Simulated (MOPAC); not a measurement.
Input for MOPAC: AM1 on CH4O (SMILES CO), a point of a bond scan (R = 3.268 Å).

```
AM1 1SCF PRECISE CHARGE=0 THREADS=1
CH4O

C     -0.62975669 1     0.15473928 1     0.15036511 1
O      2.38001404 1    -0.77076883 1    -0.72266233 1
H     -0.79856416 1     0.05001788 1     1.22795987 1
H     -1.32460837 1    -0.50222009 1    -0.37088788 1
H     -0.84623247 1     1.18809559 1    -0.14286853 1
H      3.01840566 1    -0.20619795 1    -0.27614803 1
```

The log:

```
*******************************************************************************
 **                                                                           **
 **                              MOPAC v23.2.5                                **
 **                                                                           **
 *******************************************************************************
 ** MOPAC's Digital Object Identifier: https://doi.org/10.5281/zenodo.6511958 **
 **                                                                           **
 ** Please cite the open-source release paper for use of this MOPAC version:  **
 ** J. E. Moussa and J. J. P. Stewart (2026)                                  **
 ** MOPAC: An open-source semiempirical molecular orbital program             **
 ** J. Open Source Softw., 11(119), 8025, https://doi.org/10.21105/joss.08025 **
 *******************************************************************************

                              AM1 CALCULATION RESULTS

 *******************************************************************************
 *  AM1        - The AM1 Hamiltonian to be used
 *
 *
 *
 *                 CHARGE ON SYSTEM = 0
 *
 *
 *
 *  PRECISE    - TIGHTER CRITERIA TO BE USED
 *  1SCF       - DO 1 SCF AND THEN STOP
 *  THREADS=1  - MULTI-THREADING NOT USED
 *  T=         - A TIME OF 172800.0 SECONDS REQUESTED
 *  DUMP=N     - RESTART FILE WRITTEN EVERY 7200.0 SECONDS REQUESTED
 *******************************************************************************
AM1 1SCF PRECISE CHARGE=0 THREADS=1
 CH4O

   ATOM   CHEMICAL          X               Y               Z
  NUMBER   SYMBOL      (ANGSTROMS)     (ANGSTROMS)     (ANGSTROMS)

     1       C         -0.62975669  *   0.15473928  *   0.15036511  *
     2       O          2.38001404  *  -0.77076883  *  -0.72266233  *
     3       H         -0.79856416  *   0.05001788  *   1.22795987  *
     4       H         -1.32460837  *  -0.50222009  *  -0.37088788  *
     5       H         -0.84623247  *   1.18809559  *  -0.14286853  *
     6       H          3.01840566  *  -0.20619795  *  -0.27614803  *



          CARTESIAN COORDINATES

    NO.       ATOM           X           Y           Z

     1         C         -0.6298      0.1547      0.1504
     2         O          2.3800     -0.7708     -0.7227
     3         H         -0.7986      0.0500      1.2280
     4         H         -1.3246     -0.5022     -0.3709
     5         H         -0.8462      1.1881     -0.1429
     6         H          3.0184     -0.2062     -0.2761

  H: (AM1): M.J.S. DEWAR ET AL, J. AM. CHEM. SOC. 107 3902-3909 (1985)
  C: (AM1): M.J.S. DEWAR ET AL, J. AM. CHEM. SOC. 107 3902-3909 (1985)
  O: (AM1): M.J.S. DEWAR ET AL, J. AM. CHEM. SOC. 107 3902-3909 (1985)

           Empirical Formula: C H4 O  =     6 atoms



      MOLECULAR POINT GROUP   :   Cs


      RHF CALCULATION, NO. OF DOUBLY OCCUPIED LEVELS = 7


 -------------------------------------------------------------------------------
 AM1 1SCF PRECISE CHARGE=0 THREADS=1
 CH4O



     1SCF WAS SPECIFIED, SO BFGS WAS NOT USED
     SCF FIELD WAS ACHIEVED


                              AM1 CALCULATION
                                                       MOPAC v23.2.5 Linux




          FINAL HEAT OF FORMATION =        127.04496 KCAL/MOL =     531.55611 KJ/MOL


          COSMO AREA              =         85.30 SQUARE ANGSTROMS
          COSMO VOLUME            =         61.31 CUBIC ANGSTROMS

          IONIZATION POTENTIAL    =          8.279819 EV
          HOMO LUMO ENERGIES (EV) =         -8.280 -3.442
          NO. OF FILLED LEVELS    =          7
          MOLECULAR WEIGHT        =         32.0420         POINT GROUP:  Cs

          MOLECULAR DIMENSIONS (Angstroms)

            Atom       Atom       Distance
            H     6    H     4     4.35412
            O     2    H     5     2.26791
            H     3    O     2     1.63895


          SCF CALCULATIONS        =          1





   ATOM   CHEMICAL          X               Y               Z
  NUMBER   SYMBOL      (ANGSTROMS)     (ANGSTROMS)     (ANGSTROMS)

     1       C         -0.62975669  *   0.15473928  *   0.15036511  *
     2       O          2.38001404  *  -0.77076883  *  -0.72266233  *
     3       H         -0.79856416  *   0.05001788  *   1.22795987  *
     4       H         -1.32460837  *  -0.50222009  *  -0.37088788  *
     5       H         -0.84623247  *   1.18809559  *  -0.14286853  *
     6       H          3.01840566  *  -0.20619795  *  -0.27614803  *

                             CARTESIAN COORDINATES

   1    C       -0.629756690     0.154739280     0.150365110
   2    O        2.380014040    -0.770768830    -0.722662330
   3    H       -0.798564160     0.050017880     1.227959870
   4    H       -1.324608370    -0.502220090    -0.370887880
   5    H       -0.846232470     1.188095590    -0.142868530
   6    H        3.018405660    -0.206197950    -0.276148030


           Empirical Formula: C H4 O  =     6 atoms



      MOLECULAR POINT GROUP   :   Cs


                  EIGENVALUES
 -31.86402 -29.07043 -15.00578 -14.97478 -14.28889 -10.21017  -8.27982  -3.44222
   3.10525   3.12020   3.30585   7.24794


              NET ATOMIC CHARGES AND DIPOLE CONTRIBUTIONS

  ATOM NO.   TYPE          CHARGE      No. of ELECS.   s-Pop       p-Pop
    1          C           0.026873        3.9731     1.32768     2.64544
    2          O          -0.473092        6.4731     1.93791     4.53518
    3          H           0.101228        0.8988     0.89877
    4          H           0.104333        0.8957     0.89567
    5          H           0.101231        0.8988     0.89877
    6          H           0.139427        0.8606     0.86057
 DIPOLE           X         Y         Z       TOTAL
 POINT-CHG.    -4.932     1.984     1.818     5.618
 HYBRID         0.328     0.345     0.275     0.549
 SUM           -4.604     2.328     2.093     5.567


          ATOMIC ORBITAL ELECTRON POPULATIONS

     Atom    s        px        py        pz
    1  C   1.32768   0.65186   0.99655   0.99704
    2  O   1.93791   1.27100   1.56320   1.70098
    3  H   0.89877
    4  H   0.89567
    5  H   0.89877
    6  H   0.86057

 **********************
 *                    *
 * JOB ENDED NORMALLY *
 *                    *
 **********************




 == MOPAC DONE ==
```

The run finished.

Cost: around 0.020 core-seconds (rough).
